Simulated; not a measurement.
# PH₂+ (singlet): one geometry, many settings at distance P1–H3 = 4.902 Å

What do other methods and options give for PH₂+ (singlet) at this geometry, and how long do they take?

Method: the settings change from run to run; program: unnamed code, Gaussian basis.

9 further runs of the same task are left out: 9 that didn't finish. Runs told in other sessions of the task aren't counted.

## Step 1: What is computed

The geometry derives from a PBE0/def2-TZVP stationary point (not a proven minimum). One bond is set to the value named and the two fragments are kept rigid.

3 atoms, charge 1, spin multiplicity 1.

Atoms are counted from 1 here; the program's logs count them from 0.

Bond lengths: P1–H2 1.429 Å.

As a file:

```xyz
3
H2P
P     0.00000   -0.13473   -0.07614
H     0.00000    0.86067   -1.10170
H     0.00000    3.27940    3.44144
```

## Step 2: CASCI(4,3)/def2-SVPD

Contents of in.yaml:

```yaml
crystal:
  periodic: [false, false, false]
  atoms:
    - {symbol: P, position_ang: [0.000000, -0.134725, -0.076139]}
    - {symbol: H, position_ang: [0.000000, 0.860670, -1.101695]}
    - {symbol: H, position_ang: [0.000000, 3.279395, 3.441444]}
basis:
  gaussian: {orbitals: def2-SVPD}
total_charge: 1
correlation: {active_space: {window: {electrons: 4, orbitals: 3}, fixed_orbitals: true, states: [{multiplicity: 1, weights: [1, 1]}]}}
output: {forces: true}
```

Run with:

```console
$ dft run in.yaml --threads 1 --pin off --events-out ev --progress --plain --max-ram 2393MiB
```

The log of the run:

```text
Functional definition: HF
  name "HF"
  cite "Fock, Z. Phys. 61, 126 (1930) doi:10.1007/BF01340294"
  parent pbe
  exchange = exact_x
  correlation = 0
582 factors; integrals over basis functions are off by at most 1.1e-7 eV
mean field evaluation 1: about -9281.6026 eV, gradient 1.1e1 eV
mean field evaluation 2: about -9281.6027 eV, gradient 1.1e1 eV
mean field evaluation 4: about -9282.2962 eV, gradient 5.4e0 eV
mean field evaluation 8: about -9282.7103 eV, gradient 1.0e1 eV
mean field evaluation 16: about -9283.4679 eV, gradient 1.6e-6 eV
mean field evaluation 32: about -9281.8558 eV, gradient 1.8e-1 eV
mean field -9283.46794398 eV, -341.1611543805 hartree, gradient 1.6e-6 eV, S^2 0.000000; 3 other end points of the search recorded, 0 dependent functions left out
reference -9283.46794398 eV, -341.1611543805 hartree; 8, 8 occupied and 32, 32 virtual orbitals, 582 factors
state -9287.37376689 eV, -341.3046907252 hartree
state -9283.23511418 eV, -341.1525980434 hartree
the calculation of the forces begins
Total energy: -9285.30444054 eV, -341.2286443843 hartree
Atom 0 at     0.000000    -0.134725    -0.076139 Å, force     0.000000    -0.491263     0.447574 eV/Å
Atom 1 at     0.000000     0.860670    -1.101695 Å, force    -0.000000     0.463194    -0.476189 eV/Å
Atom 2 at     0.000000     3.279395     3.441444 Å, force    -0.000000     0.028068     0.028616 eV/Å
Dipole moment:     0.000000    -0.129961    -0.401743 e Å
```

Wall time 0.33 s (1 thread of Arm Neoverse V2, shared host).

From the report: 9 determinants; active occupations (of the averaged states) 1.50, 1.50, 1.00.

## Step 3: CISD/6-31G

Contents of in.yaml:

```yaml
crystal:
  periodic: [false, false, false]
  atoms:
    - {symbol: P, position_ang: [0.000000, -0.134725, -0.076139]}
    - {symbol: H, position_ang: [0.000000, 0.860670, -1.101695]}
    - {symbol: H, position_ang: [0.000000, 3.279395, 3.441444]}
basis:
  gaussian: {orbitals: 6-31G}
total_charge: 1
correlation: {active_space: {ras: {orbitals: [3, 0, 9], electrons: 6, max_holes: 2, max_particles: 2}, fixed_orbitals: true}}
accuracy: high
output: {forces: true}
```

Launched as before.

The log of the run, cut to the lines that bear on the results:

```text
Functional definition: HF
  name "HF"
  cite "Fock, Z. Phys. 61, 126 (1930) doi:10.1007/BF01340294"
  parent pbe
[...]
326 factors; integrals over basis functions are off by at most 3.8e-9 eV
[...]
mean field -9285.17478749 eV, -341.2238797226 hartree, gradient 2.8e-8 eV, S^2 0.000000; 3 other end points of the search recorded, 0 dependent functions left out
reference -9285.17478749 eV, -341.2238797226 hartree; 8, 8 occupied and 9, 9 virtual orbitals, 326 factors
state -9289.88727872 eV, -341.3970605811 hartree
[...]
Total energy: -9289.88727872 eV, -341.3970605811 hartree
Atom 0 at     0.000000    -0.134725    -0.076139 Å, force     0.000000    -0.246135     0.344796 eV/Å
Atom 1 at     0.000000     0.860670    -1.101695 Å, force    -0.000000     0.291694    -0.296756 eV/Å
Atom 2 at     0.000000     3.279395     3.441444 Å, force    -0.000000    -0.045559    -0.048040 eV/Å
Dipole moment:    -0.000000    -0.183942    -0.527211 e Å
```

It took 0.21 s on 1 thread of Arm Neoverse V2, shared host.

From the report: 652 determinants.

## Step 4: MP2 on UHF/def2-mTZVP

Contents of in.yaml:

```yaml
crystal:
  periodic: [false, false, false]
  atoms:
    - {symbol: P, position_ang: [0.000000, -0.134725, -0.076139]}
    - {symbol: H, position_ang: [0.000000, 0.860670, -1.101695]}
    - {symbol: H, position_ang: [0.000000, 3.279395, 3.441444]}
basis:
  gaussian: {orbitals: def2-mTZVP}
total_charge: 1
magnetization: {spin_polarized: true, initial_magnetization: 0}
correlation: {method: mp2, electrons: outside_noble_gas}
output: {forces: true}
```

Launched as before.

The log of the run, cut to the lines that bear on the results:

```text
Functional definition: HF
  name "HF"
  cite "Fock, Z. Phys. 61, 126 (1930) doi:10.1007/BF01340294"
  parent pbe
[...]
247 factors; integrals over basis functions are off by at most 9.0e-4 eV
[...]
mean field -9290.73691664 eV, -341.4282841987 hartree, gradient 1.4e-10 eV, S^2 1.010432; 15 other end points of the search recorded, 0 dependent functions left out
5 core orbitals not correlated: weight in the atoms' cores, before any rotation towards them, 1.000 or more for the frozen orbitals, at most 0.000 for the correlated occupied ones
reference -9290.73691664 eV, -341.4282841987 hartree; 3, 3 occupied and 20, 20 virtual orbitals, 247 factors
second order -1.75433822 eV of doubles, -0.00000000 eV of singles
[...]
Total energy: -9292.49125485 eV, -341.4927549391 hartree
Atom 0 at     0.000000    -0.134725    -0.076139 Å, force     0.000000     0.095863    -0.096159 eV/Å
Atom 1 at     0.000000     0.860670    -1.101695 Å, force    -0.000000    -0.094521     0.097605 eV/Å
Atom 2 at     0.000000     3.279395     3.441444 Å, force     0.000000    -0.001342    -0.001446 eV/Å
Dipole moment:    -0.000000    -0.076260    -0.333934 e Å
```

Run time: 0.48 s. Hardware: 1 thread of Arm Neoverse V2, shared host.

From the report: ⟨S²⟩ of the determinant 1.010 (pure singlet: 0.00). The determinant of MP2 (⟨S²⟩ 1.01) is far from a pure spin state, so its energy mixes those of several spin states; that is harmless only where they are near-degenerate.

## Step 5: CCSD on RHF/cc-pVTZ-DK

Contents of in.yaml:

```yaml
crystal:
  periodic: [false, false, false]
  atoms:
    - {symbol: P, position_ang: [0.000000, -0.134725, -0.076139]}
    - {symbol: H, position_ang: [0.000000, 0.860670, -1.101695]}
    - {symbol: H, position_ang: [0.000000, 3.279395, 3.441444]}
basis:
  gaussian: {orbitals: cc-pVTZ-DK}
total_charge: 1
magnetization: {spin_polarized: false}
correlation: {method: ccsd, electrons: all}
output: {forces: true}
```

The command is unchanged.

The log of the run, cut to the lines that bear on the results:

```text
Functional definition: HF
  name "HF"
  cite "Fock, Z. Phys. 61, 126 (1930) doi:10.1007/BF01340294"
  parent pbe
[...]
334 factors; integrals over basis functions are off by at most 6.3e-4 eV
[...]
mean field -9308.91104991 eV, -342.0961712778 hartree, gradient 5.6e-6 eV, S^2 0.000000; 4 other end points of the search recorded, 0 dependent functions left out; unrestricted orbitals would lower it
[...]
determinant -9308.91104991 eV, -342.0961712778 hartree, with singles and doubles -9315.99365317 eV, -342.3564521467 hartree
determinant -9308.59867502 eV, -342.0846917121 hartree, with singles and doubles -9315.85311015 eV, -342.3512872858 hartree
determinant -9307.24336888 eV, -342.0348851304 hartree, with no singles and doubles
determinant -9308.91104991 eV, -342.0961712778 hartree, with singles and doubles -9317.06661946 eV, -342.3958829307 hartree
determinant -9308.59867502 eV, -342.0846917121 hartree, with singles and doubles -9317.04924716 eV, -342.3952445103 hartree
[...]
unrestricted determinant -9313.31929882 eV, -342.2581714372 hartree, S^2 1.0290
reference -9308.91104991 eV, -342.0961712778 hartree; 8, 8 occupied and 54, 54 virtual orbitals, 334 factors
second order -7.04096480 eV of doubles, -0.00000000 eV of singles
cycle   1  -5.52003627 eV  change    -1.2e0 eV  update   1.5e-1
[...]
cycle  27  -8.15556922 eV  change    6.1e-8 eV  update   4.2e-8
WARN: these amplitudes may be one of several solutions (largest doubles amplitude 1.04, level shift 8.87 eV)
[...]
Total energy: -9317.06661914 eV, -342.3958829187 hartree
Relativity: scalar
Atom 0 at     0.000000    -0.134725    -0.076139 Å, force     0.000000     0.085411    -0.050653 eV/Å
Atom 1 at     0.000000     0.860670    -1.101695 Å, force    -0.000000    -0.066738     0.070358 eV/Å
Atom 2 at     0.000000     3.279395     3.441444 Å, force    -0.000000    -0.018673    -0.019705 eV/Å
Dipole moment:    -0.000000    -0.073327    -0.278851 e Å
```

It took 9 s on 1 thread of Arm Neoverse V2, shared host.

From the report: correlation -8.1556 eV; T1 0.112; largest double amplitude 1.04. The report flags that the cluster equations may have other roots.

## Step 6: CCSDT(Q) on RHF/def2-SVPD

Changes to in.yaml since step 5:

```diff
@@ -7,6 +7,6 @@
 basis:
-  gaussian: {orbitals: cc-pVTZ-DK}
+  gaussian: {orbitals: def2-SVPD}
 total_charge: 1
 magnetization: {spin_polarized: false}
-correlation: {method: ccsd, electrons: all}
-output: {forces: true}
+correlation: {method: ccsdt_q, electrons: outside_noble_gas}
+accuracy: high
```

Same command.

The log of the run, cut to the lines that bear on the results:

```text
Functional definition: HF
  name "HF"
  cite "Fock, Z. Phys. 61, 126 (1930) doi:10.1007/BF01340294"
  parent pbe
[...]
641 factors; integrals over basis functions are off by at most 3.9e-9 eV
[...]
mean field -9283.46794400 eV, -341.1611543813 hartree, gradient 4.8e-8 eV, S^2 0.000000; 5 other end points of the search recorded, 0 dependent functions left out; unrestricted orbitals would lower it
[...]
determinant -9283.46794400 eV, -341.1611543813 hartree, with singles and doubles -9289.04426519 eV, -341.3660804054 hartree
determinant -9283.15865413 eV, -341.1497881883 hartree, with singles and doubles -9288.90473612 eV, -341.3609528066 hartree
determinant -9281.76648643 eV, -341.0986269689 hartree, with no singles and doubles
determinant -9283.46794400 eV, -341.1611543813 hartree, with singles and doubles -9290.21072219 eV, -341.4089469094 hartree
determinant -9283.15865413 eV, -341.1497881883 hartree, with singles and doubles -9290.20070417 eV, -341.4085787541 hartree
[...]
unrestricted determinant -9287.86536760 eV, -341.3227567180 hartree, S^2 1.0149
5 core orbitals not correlated: weight in the atoms' cores, before any rotation towards them, 1.000 or more for the frozen orbitals, at most 0.000 for the correlated occupied ones
reference -9283.46794400 eV, -341.1611543813 hartree; 3, 3 occupied and 32, 32 virtual orbitals, 641 factors
second order -5.38427404 eV of doubles, -0.00000000 eV of singles
cycle   1  -3.90671326 eV  change    -1.1e0 eV  update   1.6e-1
[...]
cycle  44  -7.17968769 eV  change   2.6e-10 eV  update  1.8e-10
perturbative correction -0.03004765 eV, -0.0011042309 hartree
WARN: these amplitudes may be one of several solutions (largest doubles amplitude 1.22, level shift 8.98 eV)
Total energy: -9290.67767934 eV, -341.4261072682 hartree
```

It took 4.3 s on 1 thread of Arm Neoverse V2, shared host.

From the report: correlation -7.2097 eV; T1 0.210; largest double amplitude 1.22. The report flags that the cluster equations may have other roots.

## Step 7: The runs in one table

 † marks a result that the program doubts.

```csv
level,correlated,functions,energy (eV),time
"CASCI(4,3)/def2-SVPD (mean of several states)",,40,-9285.3044,0.33 s
CISD/6-31G,outside noble gas,17,-9289.8873,0.21 s
MP2 on UHF/def2-mTZVP,outside noble gas,28,-9292.4913,0.48 s
CCSD on RHF/cc-pVTZ-DK †,all,62,-9317.0666,9 s
CCSDT(Q) on RHF/def2-SVPD †,outside noble gas,40,-9290.6777,4.3 s
```

## Step 8: Outcome

```
quantity                          value
    runs                              5
quickest             CISD/6-31G, 0.21 s
 slowest  CCSD on RHF/cc-pVTZ-DK †, 9 s
```

In words: Total energies in different bases, with other cores or another treatment of relativity can't be set against each other. CCSD on RHF/cc-pVTZ-DK † took 43 times as long as CISD/6-31G; the jobs differ in more than the method.
